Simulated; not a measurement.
**SiH2 (triplet): one geometry, many settings at scale of all distances = 1.483**

What do other methods and options give for SiH2 (triplet) at this geometry, and how long do they take?

Computed with an electronic-structure code, Gaussian basis. Level: the settings change from run to run.

17 further runs of the same task are left out: 10 that didn't finish, 7 set aside as unsound or not needed.

**1. What is computed**

The geometry derives from a PBE0/def2-TZVP stationary point (not a proven minimum). All distances are scaled together.

3 atoms, charge 0, spin multiplicity 3.

Atoms are counted from 1 here; the program's logs count them from 0.

No contacts short enough for the rule that draws bonds.

**2. NEVPT2(2,8)/cc-pVDZ**

in.yaml

```yaml
crystal:
  periodic: [false, false, false]
  atoms:
    - {symbol: Si, position_ang: [0.000000, -0.075247, 0.000000]}
    - {symbol: H, position_ang: [0.000000, 1.048353, -1.895828]}
    - {symbol: H, position_ang: [0.000000, 1.048351, 1.895829]}
basis:
  gaussian: {orbitals: cc-pVDZ}
magnetization: {spin_polarized: false, initial_magnetization: 2}
hamiltonian: {pseudopotentials: {relativity: scalar}}
correlation: {method: sc_nevpt2, electrons: outside_noble_gas, active_space: {window: {electrons: 2, orbitals: 8}}}
scf: {lower_state_search: full}
```

Run with:

```sh
$ dft run in.yaml --threads 1 --pin off --events-out ev --progress --plain --max-ram 2393MiB
```

What it wrote:

```text
Functional definition: HF
  name "HF"
  cite "Fock, Z. Phys. 61, 126 (1930) doi:10.1007/BF01340294"
  parent pbe
  exchange = exact_x
  correlation = 0
273 factors; integrals over basis functions are off by at most 8.2e-4 eV
mean field evaluation 1: about -7901.9254 eV, gradient 5.5e0 eV
mean field evaluation 2: about -7901.9269 eV, gradient 5.5e0 eV
mean field evaluation 4: about -7902.3173 eV, gradient 8.4e-1 eV
mean field evaluation 8: about -7902.3479 eV, gradient 1.4e-2 eV
mean field evaluation 16: about -7902.4301 eV, gradient 7.1e-2 eV
mean field evaluation 32: about -7900.0536 eV, gradient 9.0e0 eV
mean field evaluation 64: about -7901.4234 eV, gradient 8.4e-5 eV
mean field evaluation 96: about -7902.2672 eV, gradient 1.8e0 eV
mean field evaluation 128: about -7901.4227 eV, gradient 3.8e-1 eV
mean field evaluation 160: about -7902.4300 eV, gradient 1.1e-1 eV
mean field -7902.43009056 eV, -290.4089493687 hartree, gradient 7.5e-6 eV, S^2 2.000000; 15 other end points of the search recorded, 0 dependent functions left out
reference -7902.34788823 eV, -290.4059284887 hartree; 9, 7 occupied and 19, 21 virtual orbitals, 273 factors
state -7902.47422683 eV, -290.4105713466 hartree
state -7902.47422683 eV, -290.4105713466 hartree; corrected -7904.62601677 eV, -290.4896481685 hartree
Total energy: -7904.62601677 eV, -290.4896481685 hartree
Relativity: scalar
```

It took 1.1 s on 1 thread of Arm Neoverse V2, shared host.

From the report: 20 determinants; active occupations 0.99, 0.99, 0.00, 0.00, 0.00, 0.00, 0.00, 0.00.

**3. MP2 on ROHF/cc-pVDZ**

in.yaml

```yaml
crystal:
  periodic: [false, false, false]
  atoms:
    - {symbol: Si, position_ang: [0.000000, -0.075247, 0.000000]}
    - {symbol: H, position_ang: [0.000000, 1.048353, -1.895828]}
    - {symbol: H, position_ang: [0.000000, 1.048351, 1.895829]}
basis:
  gaussian: {orbitals: cc-pVDZ}
magnetization: {spin_polarized: false, initial_magnetization: 2}
correlation: {method: mp2, electrons: outside_noble_gas}
output: {forces: true}
```

Same command.

What it wrote, cut to the lines that bear on the results:

```text
Functional definition: HF
  name "HF"
  cite "Fock, Z. Phys. 61, 126 (1930) doi:10.1007/BF01340294"
  parent pbe
[...]
273 factors; integrals over basis functions are off by at most 8.3e-4 eV
[...]
mean field -7887.65586229 eV, -289.8660064939 hartree, gradient 4.2e-6 eV, S^2 2.000000; 9 other end points of the search recorded, 0 dependent functions left out
5 core orbitals not correlated: weight in the atoms' cores, before any rotation towards them, 1.000 or more for the frozen orbitals, at most 0.000 for the correlated occupied ones
reference -7887.65586229 eV, -289.8660064939 hartree; 4, 2 occupied and 19, 21 virtual orbitals, 273 factors
second order -2.06661816 eV of doubles, -0.12840999 eV of singles
[...]
WARN: the results are in doubt because the forces break the atoms' symmetry
Total energy: -7889.85089044 eV, -289.9466722907 hartree
Atom 0 at     0.000000    -0.075247     0.000000 Å, force     0.000000     2.356047    -1.155001 eV/Å
Atom 1 at     0.000000     1.048353    -1.895828 Å, force    -0.000000    -1.520292     2.551709 eV/Å
Atom 2 at     0.000000     1.048351     1.895829 Å, force    -0.000000    -0.835755    -1.396708 eV/Å
Dipole moment:    -0.000000    -0.171695     0.198955 e Å
In doubt: the forces break the atoms' symmetry
```

It took 0.3 s on 1 thread of Arm Neoverse V2, shared host.

The program marks this result as in doubt; its last lines say why.

**4. CASSCF(2,4)/6-31G**

Changes to in.yaml since step 3:

```diff
@@ -7,5 +7,4 @@
 basis:
-  gaussian: {orbitals: cc-pVDZ}
+  gaussian: {orbitals: 6-31G}
 magnetization: {spin_polarized: false, initial_magnetization: 2}
-correlation: {method: mp2, electrons: outside_noble_gas}
-output: {forces: true}
+correlation: {active_space: {window: {electrons: 2, orbitals: 4}}}
```

Same command.

What it wrote:

```text
Functional definition: HF
  name "HF"
  cite "Fock, Z. Phys. 61, 126 (1930) doi:10.1007/BF01340294"
  parent pbe
  exchange = exact_x
  correlation = 0
204 factors; integrals over basis functions are off by at most 1.7e-4 eV
mean field evaluation 1: about -7886.3881 eV, gradient 4.4e0 eV
mean field evaluation 2: about -7886.3883 eV, gradient 4.4e0 eV
mean field evaluation 4: about -7886.6922 eV, gradient 6.4e-1 eV
mean field evaluation 8: about -7886.7112 eV, gradient 9.3e-3 eV
mean field evaluation 16: about -7886.8581 eV, gradient 1.1e-1 eV
mean field evaluation 32: about -7879.0086 eV, gradient 7.6e0 eV
mean field evaluation 64: about -7885.8514 eV, gradient 3.6e-5 eV
mean field -7886.85838647 eV, -289.8366997983 hartree, gradient 1.3e-6 eV, S^2 2.000000; 9 other end points of the search recorded, 0 dependent functions left out
reference -7886.85838647 eV, -289.8366997983 hartree; 9, 7 occupied and 8, 10 virtual orbitals, 204 factors
state -7886.87080589 eV, -289.8371562034 hartree
Total energy: -7886.87080589 eV, -289.8371562034 hartree
```

Run time: 0.3 s. Hardware: 1 thread of Arm Neoverse V2, shared host.

From the report: 16 determinants; active occupations 1.00, 1.00, 0.00, 0.00.

**5. BCCD(T) on UHF/cc-pVDZ**

in.yaml

```yaml
crystal:
  periodic: [false, false, false]
  atoms:
    - {symbol: Si, position_ang: [0.000000, -0.075247, 0.000000]}
    - {symbol: H, position_ang: [0.000000, 1.048353, -1.895828]}
    - {symbol: H, position_ang: [0.000000, 1.048351, 1.895829]}
basis:
  gaussian: {orbitals: cc-pVDZ}
magnetization: {spin_polarized: true, initial_magnetization: 2}
correlation: {method: bccd_t, electrons: outside_noble_gas, diis_vectors: 2}
scf: {lower_state_search: full}
output: {forces: true}
```

The command is unchanged.

What it wrote, cut to the lines that bear on the results:

```text
Functional definition: HF
  name "HF"
  cite "Fock, Z. Phys. 61, 126 (1930) doi:10.1007/BF01340294"
  parent pbe
[...]
273 factors; integrals over basis functions are off by at most 8.3e-4 eV
[...]
mean field -7888.17720062 eV, -289.8851653241 hartree, gradient 1.4e-6 eV, S^2 2.290856; 22 other end points of the search recorded, 0 dependent functions left out
determinant -7888.17720062 eV, -289.8851653241 hartree, with singles and doubles -7891.01003639 eV, -289.9892701187 hartree
determinant -7888.07959491 eV, -289.8815783807 hartree, with singles and doubles -7890.86818984 eV, -289.9840573540 hartree
determinant -7888.03840225 eV, -289.8800645781 hartree, with singles and doubles -7890.94155275 eV, -289.9867533911 hartree
determinant -7887.12383999 eV, -289.8464550351 hartree, with singles and doubles -7889.73381750 eV, -289.9423699396 hartree
[...]
5 core orbitals not correlated: weight in the atoms' cores, before any rotation towards them, 1.000 or more for the frozen orbitals, at most 0.000 for the correlated occupied ones
reference -7888.17720062 eV, -289.8851653241 hartree; 4, 2 occupied and 19, 21 virtual orbitals, 273 factors
second order -1.69123780 eV of doubles, -0.00000000 eV of singles
cycle   1  -2.87969031 eV  change   -4.0e-2 eV  update   3.5e-2
[...]
cycle  25  -2.81308598 eV  change    1.7e-7 eV  update   2.9e-7
perturbative correction -0.15041536 eV, -0.0055276626 hartree
[...]
Total energy: -7891.14070196 eV, -289.9940719898 hartree
Atom 0 at     0.000000    -0.075247     0.000000 Å, force    -0.000000     2.214250     0.000001 eV/Å
Atom 1 at     0.000000     1.048353    -1.895828 Å, force     0.000000    -1.107126     1.865366 eV/Å
Atom 2 at     0.000000     1.048351     1.895829 Å, force     0.000000    -1.107124    -1.865367 eV/Å
Dipole moment:     0.000000    -0.136640    -0.000000 e Å
```

It took 1.8 s on 1 thread of Arm Neoverse V2, shared host.

From the report: ⟨S²⟩ of the determinant 2.291 (pure triplet: 2.00); correlation -2.9635 eV; largest double amplitude 0.14.

**6. CASSCF(4,4)/cc-pVDZ**

in.yaml

```yaml
crystal:
  periodic: [false, false, false]
  atoms:
    - {symbol: Si, position_ang: [0.000000, -0.075247, 0.000000]}
    - {symbol: H, position_ang: [0.000000, 1.048353, -1.895828]}
    - {symbol: H, position_ang: [0.000000, 1.048351, 1.895829]}
basis:
  gaussian: {orbitals: cc-pVDZ}
magnetization: {spin_polarized: false, initial_magnetization: 2}
correlation: {active_space: {window: {electrons: 4, orbitals: 4}, states: [{multiplicity: 3, weights: [0.5, 1, 1]}], root: 0}}
scf: {lower_state_search: full}
```

Same command.

What it wrote, cut to the lines that bear on the results:

```text
Functional definition: HF
  name "HF"
  cite "Fock, Z. Phys. 61, 126 (1930) doi:10.1007/BF01340294"
  parent pbe
[...]
492 factors; integrals over basis functions are off by at most 1.5e-7 eV
[...]
mean field -7887.65590041 eV, -289.8660078949 hartree, gradient 6.0e-6 eV, S^2 2.000000; 15 other end points of the search recorded, 0 dependent functions left out
reference -7887.65590041 eV, -289.8660078949 hartree; 9, 7 occupied and 19, 21 virtual orbitals, 492 factors
state -7888.26285360 eV, -289.8883130133 hartree
state -7886.71767870 eV, -289.8315288828 hartree
state -7886.55015960 eV, -289.8253726695 hartree
Total energy: -7888.26285360 eV, -289.8883130133 hartree
```

It took 0.6 s on 1 thread of Arm Neoverse V2, shared host.

From the report: 36 determinants; active occupations (of the averaged states) 1.67, 1.14, 0.62, 0.57.

**7. MRCISD+Q(4,5)/6-31G***

in.yaml

```yaml
crystal:
  periodic: [false, false, false]
  atoms:
    - {symbol: Si, position_ang: [0.000000, -0.075247, 0.000000]}
    - {symbol: H, position_ang: [0.000000, 1.048353, -1.895828]}
    - {symbol: H, position_ang: [0.000000, 1.048351, 1.895829]}
basis:
  gaussian: {orbitals: "6-31G*", fitting: {mean_field: def2-universal-jkfit}}
magnetization: {spin_polarized: false, initial_magnetization: 2}
correlation: {method: fic_mrcisd_q, electrons: valence, active_space: {window: {electrons: 4, orbitals: 5}, states: [{multiplicity: 3, weights: [1, 1]}, {multiplicity: 5, weights: [1]}]}}
scf: {lower_state_search: full}
```

Same command.

What it wrote, cut to the lines that bear on the results:

```text
Functional definition: HF
  name "HF"
  cite "Fock, Z. Phys. 61, 126 (1930) doi:10.1007/BF01340294"
  parent pbe
[...]
164 factors; integrals over basis functions are off by at most 1.4e-1 eV
[...]
mean field -7887.02559408 eV, -289.8428445643 hartree, gradient 8.2e-6 eV, S^2 2.000000; 15 other end points of the search recorded, 0 dependent functions left out
reference -7886.92746648 eV, -289.8392384416 hartree; 9, 7 occupied and 14, 16 virtual orbitals, 164 factors
state -7888.28511087 eV, -289.8891309526 hartree
state -7887.12990664 eV, -289.8466779803 hartree
contracted CI cycle   1: correlation 0.00000000 eV, 0.0000000000 hartree, residual 8.02e0 eV
contracted CI cycle   2: correlation -1.70879387 eV, -0.0627970164 hartree, residual 1.65e0 eV
contracted CI cycle   3: correlation -1.80635717 eV, -0.0663824017 hartree, residual 7.09e-1 eV
[...]
contracted CI cycle   2: correlation -1.68844392 eV, -0.0620491696 hartree, residual 1.46e0 eV
contracted CI cycle   3: correlation -1.76584695 eV, -0.0648936785 hartree, residual 6.79e-1 eV
contracted CI cycle   4: correlation -1.78119823 eV, -0.0654578276 hartree, residual 2.56e-1 eV
contracted CI cycle   5: correlation -1.78323008 eV, -0.0655324966 hartree, residual 7.69e-2 eV
contracted CI cycle   6: correlation -1.78347236 eV, -0.0655414003 hartree, residual 4.18e-2 eV
contracted CI cycle   7: correlation -1.78352509 eV, -0.0655433380 hartree, residual 1.50e-2 eV
contracted CI cycle   8: correlation -1.78353148 eV, -0.0655435728 hartree, residual 4.30e-3 eV
contracted CI cycle   9: correlation -1.78353192 eV, -0.0655435890 hartree, residual 1.55e-3 eV
contracted CI cycle  10: correlation -1.78353198 eV, -0.0655435914 hartree, residual 4.68e-4 eV
state -7885.86129742 eV, -289.8000574515 hartree; corrected -7887.77019647 eV, -289.8702081976 hartree
Total energy: -7889.00583548 eV, -289.9156170935 hartree
```

It took 0.78 s on 1 thread of Arm Neoverse V2, shared host.

From the report: 24 determinants; active occupations (of the averaged states) 1.26, 1.21, 1.00, 0.44, 0.10.

**8. MRCISD+Q(relaxed)(6,7)/def2-SVP**

in.yaml

```yaml
crystal:
  periodic: [false, false, false]
  atoms:
    - {symbol: Si, position_ang: [0.000000, -0.075247, 0.000000]}
    - {symbol: H, position_ang: [0.000000, 1.048353, -1.895828]}
    - {symbol: H, position_ang: [0.000000, 1.048351, 1.895829]}
basis:
  gaussian: {orbitals: def2-SVP}
magnetization: {spin_polarized: false, initial_magnetization: 2}
correlation: {method: fic_mrcisd_q_relaxed, electrons: outside_noble_gas, active_space: {window: {electrons: 6, orbitals: 7}}}
```

Same command.

What it wrote, cut to the lines that bear on the results:

```text
Functional definition: HF
  name "HF"
  cite "Fock, Z. Phys. 61, 126 (1930) doi:10.1007/BF01340294"
  parent pbe
[...]
268 factors; integrals over basis functions are off by at most 1.2e-3 eV
[...]
mean field -7885.01700409 eV, -289.7690302437 hartree, gradient 3.5e-6 eV, S^2 2.000000; 8 other end points of the search recorded, 0 dependent functions left out
[...]
reference -7884.95821408 eV, -289.7668697509 hartree; 9, 7 occupied and 19, 21 virtual orbitals, 268 factors
state -7887.17894290 eV, -289.8484800297 hartree
contracted CI cycle   1: correlation -0.00000000 eV, -0.0000000000 hartree, residual 7.38e0 eV
contracted CI cycle   2: correlation -1.21210657 eV, -0.0445440949 hartree, residual 1.59e0 eV
contracted CI cycle   3: correlation -1.27447476 eV, -0.0468360834 hartree, residual 5.55e-1 eV
contracted CI cycle   4: correlation -1.28339020 eV, -0.0471637200 hartree, residual 2.36e-1 eV
contracted CI cycle   5: correlation -1.28548923 eV, -0.0472408578 hartree, residual 1.48e-1 eV
contracted CI cycle   6: correlation -1.28619238 eV, -0.0472666980 hartree, residual 8.21e-2 eV
contracted CI cycle   7: correlation -1.28636417 eV, -0.0472730115 hartree, residual 3.67e-2 eV
contracted CI cycle   8: correlation -1.28640143 eV, -0.0472743808 hartree, residual 1.49e-2 eV
contracted CI cycle   9: correlation -1.28640876 eV, -0.0472746501 hartree, residual 7.31e-3 eV
contracted CI cycle  10: correlation -1.28641046 eV, -0.0472747126 hartree, residual 3.49e-3 eV
contracted CI cycle  11: correlation -1.28641090 eV, -0.0472747284 hartree, residual 1.79e-3 eV
contracted CI cycle  12: correlation -1.28641102 eV, -0.0472747330 hartree, residual 1.09e-3 eV
state -7887.17894290 eV, -289.8484800297 hartree; corrected -7888.51120815 eV, -289.8974398747 hartree
Total energy: -7888.51120815 eV, -289.8974398747 hartree
```

It took 1.5 s on 1 thread of Arm Neoverse V2, shared host.

From the report: 304 determinants; active occupations 1.94, 1.83, 1.01, 1.00, 0.11, 0.10, 0.01.

**9. BCCD/def2-mTZVP**

in.yaml

```yaml
crystal:
  periodic: [false, false, false]
  atoms:
    - {symbol: Si, position_ang: [0.000000, -0.075247, 0.000000]}
    - {symbol: H, position_ang: [0.000000, 1.048353, -1.895828]}
    - {symbol: H, position_ang: [0.000000, 1.048351, 1.895829]}
basis:
  gaussian: {orbitals: def2-mTZVP}
magnetization: {spin_polarized: true, initial_magnetization: 2}
hamiltonian: {xc: {name: r2SCAN}}
correlation: {method: bccd, electrons: valence}
scf: {lower_state_search: full}
output: {forces: true}
```

The command is unchanged.

What it wrote, cut to the lines that bear on the results:

```text
Functional definition: r2SCAN
  name "r2SCAN"
  cite "Furness, Kaplan, Ning, Perdew & Sun, J. Phys. Chem. Lett. 11, 8208 (2020) doi:10.1021/acs.jpclett.0c02405"
  cite "Furness, Kaplan, Ning, Perdew & Sun, J. Phys. Chem. Lett. 11, 9248 (2020) doi:10.1021/acs.jpclett.0c03077"
  parent r2scan
[...]
255 factors; integrals over basis functions are off by at most 3.8e-4 eV
[...]
mean field -7903.17046903 eV, -290.4361577755 hartree, gradient 7.8e-7 eV, S^2 2.031648; 7 other end points of the search recorded, 0 dependent functions left out
5 core orbitals not correlated: weight in the atoms' cores, before any rotation towards them, 1.000 or more for the frozen orbitals, at most 0.000 for the correlated occupied ones
reference -7887.52161340 eV, -289.8610729382 hartree; 4, 2 occupied and 19, 21 virtual orbitals, 255 factors
second order -1.96794447 eV of doubles, -0.16937053 eV of singles
cycle   1  -2.54886300 eV  change   -4.1e-1 eV  update   8.6e-2
[...]
cycle  18  -2.93487216 eV  change   -4.1e-7 eV  update   3.5e-7
WARN: the results are in doubt because among natural orbitals full CI differs from the method by -0.100 eV
[...]
Total energy: -7890.45648556 eV, -289.9689275009 hartree
Atom 0 at     0.000000    -0.075247     0.000000 Å, force     0.000000     2.134508     0.000001 eV/Å
Atom 1 at     0.000000     1.048353    -1.895828 Å, force    -0.000000    -1.067255     1.774409 eV/Å
Atom 2 at     0.000000     1.048351     1.895829 Å, force    -0.000000    -1.067253    -1.774410 eV/Å
Dipole moment:    -0.000000    -0.165741    -0.000000 e Å
In doubt: among natural orbitals full CI differs from the method by -0.100 eV
```

It took 4.1 s on 1 thread of Arm Neoverse V2, shared host.

From the report: ⟨S²⟩ of the determinant 2.032 (pure triplet: 2.00); correlation -2.9349 eV; largest double amplitude 0.15. The program marks this result as in doubt; its last lines say why.

**10. MRCISD+Q(relaxed)(4,3)/cc-pVDZ**

in.yaml

```yaml
crystal:
  periodic: [false, false, false]
  atoms:
    - {symbol: Si, position_ang: [0.000000, -0.075247, 0.000000]}
    - {symbol: H, position_ang: [0.000000, 1.048353, -1.895828]}
    - {symbol: H, position_ang: [0.000000, 1.048351, 1.895829]}
basis:
  gaussian: {orbitals: cc-pVDZ, fitting: {mean_field: def2-universal-jkfit}}
magnetization: {spin_polarized: false, initial_magnetization: 2}
correlation: {method: fic_mrcisd_q_relaxed, electrons: valence, active_space: {window: {electrons: 4, orbitals: 3}}}
```

Same command.

What it wrote, cut to the lines that bear on the results:

```text
Functional definition: HF
  name "HF"
  cite "Fock, Z. Phys. 61, 126 (1930) doi:10.1007/BF01340294"
  parent pbe
[...]
164 factors; integrals over basis functions are off by at most 5.6e-1 eV
[...]
mean field -7887.65693761 eV, -289.8660460112 hartree, gradient 2.5e-6 eV, S^2 2.000000; 9 other end points of the search recorded, 0 dependent functions left out
reference -7887.58712803 eV, -289.8634805565 hartree; 9, 7 occupied and 19, 21 virtual orbitals, 164 factors
state -7887.65693761 eV, -289.8660460112 hartree
contracted CI cycle   1: correlation 0.00000000 eV, 0.0000000000 hartree, residual 9.97e0 eV
contracted CI cycle   2: correlation -2.68501486 eV, -0.0986724762 hartree, residual 2.41e0 eV
contracted CI cycle   3: correlation -2.90532847 eV, -0.1067688519 hartree, residual 1.51e0 eV
contracted CI cycle   4: correlation -2.98657434 eV, -0.1097545826 hartree, residual 7.22e-1 eV
contracted CI cycle   5: correlation -3.00588316 eV, -0.1104641686 hartree, residual 3.33e-1 eV
[...]
contracted CI cycle   7: correlation -3.20333581 eV, -0.1177204195 hartree, residual 1.78e-2 eV
contracted CI cycle   8: correlation -3.20334771 eV, -0.1177208570 hartree, residual 8.74e-3 eV
contracted CI cycle   9: correlation -3.20335025 eV, -0.1177209505 hartree, residual 3.82e-3 eV
contracted CI cycle  10: correlation -3.20335061 eV, -0.1177209635 hartree, residual 1.30e-3 eV
contracted CI cycle  11: correlation -3.20335067 eV, -0.1177209659 hartree, residual 5.29e-4 eV
contracted CI cycle  12: correlation -3.20335068 eV, -0.1177209663 hartree, residual 2.65e-4 eV
state -7887.58712803 eV, -289.8634805565 hartree; corrected -7891.25470281 eV, -289.9982614437 hartree
state -7887.58712803 eV, -289.8634805565 hartree; corrected -7891.25470281 eV, -289.9982614437 hartree
WARN: 1 active orbitals are nearly empty or full. The corrections depend on them more than the energy does, and are more stable in an active space without them
WARN: the results are in doubt because another end's mean lies 0.070 eV lower, and its corrected mean 0.115 eV higher
Total energy: -7891.25470281 eV, -289.9982614437 hartree
In doubt: another end's mean lies 0.070 eV lower, and its corrected mean 0.115 eV higher
```

It took 0.51 s on 1 thread of Arm Neoverse V2, shared host.

From the report: 2 determinants; active occupations 2.00, 1.00, 1.00. Mind the lines of doubt at the end of the log.

**11. All runs side by side**

Where basis and cores are those of an earlier FCI/cc-pVDZ run (-7891.2129 eV), and the state is the same kind, the miss against it is given. † marks a result that the program doubts.

```tsv
level	correlated	functions	energy (eV)	from FCI (meV)	time
NEVPT2(2,8)/cc-pVDZ (relativity set)	outside noble gas	28	-7904.6260		1.1 s
MP2 on ROHF/cc-pVDZ †	outside noble gas	28	-7889.8509	1362.0	0.3 s
CASSCF(2,4)/6-31G		17	-7886.8708		0.3 s
BCCD(T) on UHF/cc-pVDZ	outside noble gas	28	-7891.1407	72.2	1.8 s
CASSCF(4,4)/cc-pVDZ (lowest root of an average)		28	-7888.2629		0.6 s
MRCISD+Q(4,5)/6-31G* (mean of several states)	valence	23	-7889.0058		0.78 s
MRCISD+Q(relaxed)(6,7)/def2-SVP	outside noble gas	28	-7888.5112		1.5 s
BCCD/def2-mTZVP (on r2SCAN orbitals) †	valence	28	-7890.4565		4.1 s
MRCISD+Q(relaxed)(4,3)/cc-pVDZ †	valence	28	-7891.2547		0.51 s
```

**12. Outcome**

| quantity | value |
| --- | --- |
| runs | 9 |
| quickest | MP2 on ROHF/cc-pVDZ †, 0.3 s |
| slowest | BCCD/def2-mTZVP (on r2SCAN orbitals) †, 4.1 s |

In words: Total energies in different bases, with other cores or another treatment of relativity can't be set against each other. BCCD/def2-mTZVP (on r2SCAN orbitals) † took 14 times as long as MP2 on ROHF/cc-pVDZ †; the jobs differ in more than the method. Among the correlated runs with a miss given, it spans +72 to +1362 meV.
